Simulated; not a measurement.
# AlBClH₂ radical: single points off equilibrium

How do the functionals fare away from a minimum? The structure is a structure displaced at random from a GFN2-xTB minimum.

The runs use an electronic-structure code, Gaussian basis; single points in def2-TZVPP.

Cores are frozen in the correlated methods. Orbitals are unrestricted.

### Step 1. Where the work starts

SMILES `[BH][AlH][Cl]`, 5 atoms, charge 0, spin multiplicity 2.

Atoms are counted from 1 here; the program's logs count them from 0.

Bond lengths: B1–Al2 1.937 Å, B1–H4 1.215 Å, Al2–Cl3 2.061 Å, Al2–H5 1.590 Å. Angles: Al2–B1–H4 166.0°, B1–Al2–Cl3 123.3°, B1–Al2–H5 130.2°, Cl3–Al2–H5 106.4°.

As a file:

```xyz
5

B    -1.10650   -0.76050    0.08710
Al    0.57470    0.20100    0.07320
Cl    0.92320    1.85210   -1.11020
H    -2.21540   -1.19990   -0.14550
H     1.88070   -0.00240    0.95630
```

### Step 2. CCSD(T)/def2-TZVPP

The input, run/in.yaml:

```yaml
crystal:
  periodic: [false, false, false]
  atoms:
    - {symbol: B, position_ang: [-1.106500, -0.760500, 0.087100]}
    - {symbol: Al, position_ang: [0.574700, 0.201000, 0.073200]}
    - {symbol: Cl, position_ang: [0.923200, 1.852100, -1.110200]}
    - {symbol: H, position_ang: [-2.215400, -1.199900, -0.145500]}
    - {symbol: H, position_ang: [1.880700, -0.002400, 0.956300]}
basis:
  gaussian: {orbitals: def2-TZVPP}
magnetization: {spin_polarized: true, initial_magnetization: 1}
correlation: {method: ccsd_t}
scf: {omitted_lower_state_checks: [cluster_reference]}
output: {forces: true}
```

The command line of these runs was not kept.

The program printed, cut to the lines that bear on the results:

```text
Functional definition: HF
  name "HF"
  cite "Fock, Z. Phys. 61, 126 (1930) doi:10.1007/BF01340294"
  parent pbe
[...]
844 factors; integrals over basis functions are off by at most 1.2e-3 eV
[...]
mean field -19790.10879129 eV, -727.2730838623 hartree, gradient 2.7e-6 eV, S^2 0.760661; 4 other end points of the search recorded, 0 dependent functions left out
11 core orbitals not correlated: weight in the atoms' cores, before any rotation towards them, 1.000 or more for the frozen orbitals, at most 0.000 for the correlated occupied ones
reference -19790.10879129 eV, -727.2730838623 hartree; 8, 7 occupied and 124, 125 virtual orbitals, 844 factors
second order -9.01383801 eV of doubles, -0.00000000 eV of singles
cycle   1  -9.86446890 eV  change   -8.5e-1 eV  update   7.0e-2
[...]
cycle  24  -10.21445196 eV  change   -2.5e-8 eV  update   1.3e-7
perturbative correction -0.37567041 eV, -0.0138056329 hartree
[...]
Total energy: -19800.69891366 eV, -727.6622636812 hartree
Atom 0 at    -1.106500    -0.760500     0.087100 Å, force    -2.408725    -0.728180    -0.635091 eV/Å
Atom 1 at     0.574700     0.201000     0.073200 Å, force     2.175196     0.294376     0.935882 eV/Å
Atom 2 at     0.923200     1.852100    -1.110200 Å, force    -0.204623     0.761702    -0.762322 eV/Å
Atom 3 at    -2.215400    -1.199900    -0.145500 Å, force     0.734962     0.012826     0.395251 eV/Å
Atom 4 at     1.880700    -0.002400     0.956300 Å, force    -0.296810    -0.340723     0.066280 eV/Å
Dipole moment:    -0.307880    -0.361098     0.112512 e Å
Checks for a lower state left out: cluster_reference
```

It took 82 s on 4 threads, shared host; peak memory 3.1 GiB.

### Step 3. PBE0-D4/def2-TZVPP

Changes to run/in.yaml since step 2:

```diff
@@ -11,4 +11,3 @@
 magnetization: {spin_polarized: true, initial_magnetization: 1}
-correlation: {method: ccsd_t}
-scf: {omitted_lower_state_checks: [cluster_reference]}
-output: {forces: true}
+hamiltonian: {xc: pbe0, dispersion: d4}
+output: {forces: true, orbitals: {seedname: orbitals}}
```

The log in run was not kept; the run's report gives a total energy of -19819.639293 eV.

It took 3.8 s on 4 threads, shared host; peak memory 0.35 GiB.

### Step 4. wB97M-V/def2-TZVPP

Changes to run/in.yaml since step 3:

```diff
@@ -11,3 +11,3 @@
 magnetization: {spin_polarized: true, initial_magnetization: 1}
-hamiltonian: {xc: pbe0, dispersion: d4}
-output: {forces: true, orbitals: {seedname: orbitals}}
+hamiltonian: {xc: {name: wB97M-V}}
+output: {forces: true}
```

The log in run was not kept; the run's report gives a total energy of -19826.280807 eV.

Run time: 12 s. Hardware: 4 threads, shared host; peak memory 0.58 GiB.

### Step 5. r2SCAN-D4/def2-TZVPP

Changes to run/in.yaml since step 4:

```diff
@@ -11,3 +11,3 @@
 magnetization: {spin_polarized: true, initial_magnetization: 1}
-hamiltonian: {xc: {name: wB97M-V}}
+hamiltonian: {xc: r2scan, dispersion: d4}
 output: {forces: true}
```

The log in run was not kept; the run's report gives a total energy of -19825.828538 eV.

Run time: 6.5 s. Hardware: 4 threads, shared host; peak memory 0.31 GiB.

### Step 6. PBE-D4/def2-TZVPP

Changes to run/in.yaml since step 5:

```diff
@@ -11,3 +11,3 @@
 magnetization: {spin_polarized: true, initial_magnetization: 1}
-hamiltonian: {xc: r2scan, dispersion: d4}
+hamiltonian: {xc: pbe, dispersion: d4}
 output: {forces: true}
```

The program printed, cut to the lines that bear on the results:

```text
Functional definition: PBE
  name "PBE"
  cite "Perdew, Burke & Ernzerhof, Phys. Rev. Lett. 77, 3865 (1996) doi:10.1103/PhysRevLett.77.3865"
[... 1 set-up line as earlier in the session ...]
[...]
850 factors; their error is unknown
[...]
mean field -19817.62258808 eV, -728.2841972449 hartree, gradient 5.0e-6 eV, S^2 0.753865; 3 other end points of the search recorded, 0 dependent functions left out
[...]
reference -19817.62263165 eV, -728.2841988462 hartree; 19, 18 occupied and 124, 125 virtual orbitals, 850 factors
Total energy: -19817.71571584 eV, -728.2876196270 hartree
Atom 0 at    -1.106500    -0.760500     0.087100 Å, force    -2.158067    -0.590037    -0.605006 eV/Å
Atom 1 at     0.574700     0.201000     0.073200 Å, force     1.949747     0.143950     0.913150 eV/Å
Atom 2 at     0.923200     1.852100    -1.110200 Å, force    -0.195789     0.841702    -0.814876 eV/Å
Atom 3 at    -2.215400    -1.199900    -0.145500 Å, force     0.534191    -0.063767     0.347879 eV/Å
Atom 4 at     1.880700    -0.002400     0.956300 Å, force    -0.130083    -0.331849     0.158853 eV/Å
Dipole moment:    -0.297754    -0.332640     0.099813 e Å
```

Run time: 1.9 s. Hardware: 4 threads, shared host; peak memory 0.25 GiB.

### Step 7. SPW92/def2-TZVPP

Changes to run/in.yaml since step 6:

```diff
@@ -11,3 +11,3 @@
 magnetization: {spin_polarized: true, initial_magnetization: 1}
-hamiltonian: {xc: pbe, dispersion: d4}
+hamiltonian: {xc: lda}
 output: {forces: true}
```

The program printed, cut to the lines that bear on the results:

```text
Functional definition: SPW92
  name "SPW92"
  cite "Dirac, Proc. Camb. Phil. Soc. 26, 376 (1930) doi:10.1017/S0305004100016108"
  cite "Slater, Phys. Rev. 81, 385 (1951) doi:10.1103/PhysRev.81.385"
  cite "Perdew & Wang, Phys. Rev. B 45, 13244 (1992) doi:10.1103/PhysRevB.45.13244"
[...]
850 factors; their error is unknown
[...]
mean field -19750.18085602 eV, -725.8057593054 hartree, gradient 6.2e-6 eV, S^2 0.752205; 3 other end points of the search recorded, 0 dependent functions left out
[...]
reference -19750.18089485 eV, -725.8057607323 hartree; 19, 18 occupied and 124, 125 virtual orbitals, 850 factors
Total energy: -19750.18089485 eV, -725.8057607323 hartree
Atom 0 at    -1.106500    -0.760500     0.087100 Å, force    -1.827817    -0.398460    -0.608212 eV/Å
Atom 1 at     0.574700     0.201000     0.073200 Å, force     1.778939     0.271146     0.730552 eV/Å
Atom 2 at     0.923200     1.852100    -1.110200 Å, force    -0.255297     0.531880    -0.587672 eV/Å
Atom 3 at    -2.215400    -1.199900    -0.145500 Å, force     0.448292    -0.100178     0.335452 eV/Å
Atom 4 at     1.880700    -0.002400     0.956300 Å, force    -0.144116    -0.304388     0.129881 eV/Å
Dipole moment:    -0.300922    -0.338486     0.103893 e Å
```

Wall time 1.1 s (4 threads, shared host); peak memory 0.24 GiB.

### Step 8. revPBE-D4/def2-TZVPP

Changes to run/in.yaml since step 7:

```diff
@@ -11,3 +11,3 @@
 magnetization: {spin_polarized: true, initial_magnetization: 1}
-hamiltonian: {xc: lda}
+hamiltonian: {xc: {name: revPBE}, dispersion: d4}
 output: {forces: true}
```

The program printed, cut to the lines that bear on the results:

```text
Functional definition: revPBE
  name "revPBE"
  cite "Zhang & Yang, Phys. Rev. Lett. 80, 890 (1998) doi:10.1103/PhysRevLett.80.890"
[... 1 set-up line as earlier in the session ...]
[...]
850 factors; their error is unknown
[...]
mean field -19823.89151977 eV, -728.5145762354 hartree, gradient 5.5e-6 eV, S^2 0.754361; 3 other end points of the search recorded, 0 dependent functions left out
[...]
reference -19823.89157403 eV, -728.5145782293 hartree; 19, 18 occupied and 124, 125 virtual orbitals, 850 factors
Total energy: -19824.12562701 eV, -728.5231795176 hartree
Atom 0 at    -1.106500    -0.760500     0.087100 Å, force    -2.220724    -0.631120    -0.596213 eV/Å
Atom 1 at     0.574700     0.201000     0.073200 Å, force     2.007320     0.114443     0.961378 eV/Å
Atom 2 at     0.923200     1.852100    -1.110200 Å, force    -0.183547     0.930457    -0.881886 eV/Å
Atom 3 at    -2.215400    -1.199900    -0.145500 Å, force     0.507937    -0.072818     0.339984 eV/Å
Atom 4 at     1.880700    -0.002400     0.956300 Å, force    -0.110987    -0.340963     0.176737 eV/Å
Dipole moment:    -0.297791    -0.331676     0.098789 e Å
```

Run time: 1.9 s. Hardware: 4 threads, shared host; peak memory 0.25 GiB.

### Step 9. Side by side

```
   method  RMS force component (eV/Å)  RMS error against CCSD(T) (eV/Å)  angle to CCSD(T) forces (°)  dipole (D)
  CCSD(T)                       0.984                         reference                    reference        2.34
  PBE0-D4                       0.925                             0.068                          2.0        2.38
  wB97M-V                       0.973                             0.058                          3.3        2.40
r2SCAN-D4                       0.942                             0.051                          1.6        2.29
   PBE-D4                       0.894                             0.129                          5.7        2.20
    SPW92                       0.765                             0.239                          6.4        2.23
revPBE-D4                       0.926                             0.131                          7.1        2.19
```

Energy less the free neutral atoms in their ground states at the same level (atoms from separate runs):

Differences are taken before rounding.

```csv
method,rung,energy less atoms (kJ/mol),from CCSD(T) (kJ/mol)
SPW92,LDA,-1432.8,-188.8
PBE-D4,GGA,-1292.4,-48.4
revPBE-D4,GGA,-1264.8,-20.9
r2SCAN-D4,meta-GGA,-1317.0,-73.0
PBE0-D4,hybrid,-1290.6,-46.6
wB97M-V,range-separated hybrid,-1291.6,-47.7
Hartree-Fock,wavefunction,-1023.6,+220.3
MP2,wavefunction,-1269.7,-25.7
CCSD,wavefunction,-1229.3,+14.7
CCSD(T),wavefunction,-1243.9,0
```

What each level took, beside its miss in the forces (shared host):

```csv
method,time,RMS force error (eV/Å)
CCSD(T),82 s,0
PBE0-D4,3.8 s,0.068
wB97M-V,12 s,0.058
r2SCAN-D4,6.5 s,0.051
PBE-D4,1.9 s,0.129
SPW92,1.1 s,0.239
revPBE-D4,1.9 s,0.131
```

### Step 10. What came out

```
                                  quantity                                                                                           value
energy less free atoms, CCSD(T)/def2-TZVPP                                                                                  -1243.9 kJ/mol
                       RMS force component                                                            0.765 to 0.984 eV/Å over the methods
                           RMS force error  PBE0-D4 0.068, wB97M-V 0.058, r2SCAN-D4 0.051, PBE-D4 0.129, SPW92 0.239, revPBE-D4 0.131 eV/Å
                    HOMO and LUMO, PBE0-D4                                                                              -6.42 and -3.46 eV
                             T1 diagnostic                                                                                           0.011
```

What this shows: Against CCSD(T) the functionals' energies less atoms differ by -188.8 to -20.9 kJ/mol, PBE-D4 by -48.4 kJ/mol. The reference is not at the basis limit: in triple zeta CCSD(T) underbinds, which counts against methods that bind more; the gaps are no ranking. The forces of r2SCAN-D4 come nearest to CCSD(T), those of SPW92 are farthest. Frozen-core CCSD(T) forces in triple zeta carry basis errors of their own, and this is one geometry, so small gaps rank nothing.
